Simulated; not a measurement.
In PBEsol (plane waves, PAW), Co2Si in the orthorhombic phase (Pnma; Co on 4c, Co on 4c, Si on 4c) relaxes to a = 4.807 Å, b = 3.671 Å, c = 6.970 Å. Its formation energy from the elements is -0.54 eV/atom, with no fitted shifts.

Electronic character: metallic (no gap). The magnetic state found is ferromagnetic. The net moment is 0.14 μB per atom.

An equation-of-state fit gives a bulk modulus of 249 GPa.

Measured, for comparison: ΔH_f (eV/atom) -0.39 [room temperature; 298 K; as given in Amanda Wang, Ryan Kingsbury, Matthew McDermott et al., Scientific Reports (2021), doi:10.1038/s41598-021-94550-5] against -0.54. The calculation is for a static lattice.

Symmetry was held in the PBEsol relaxation. The final state is ferromagnetic, the only order run, not a proven ground state. The references are the lowest solids computed at this level, not always the standard phases.

Potentials: the later of the program's two PAW sets.
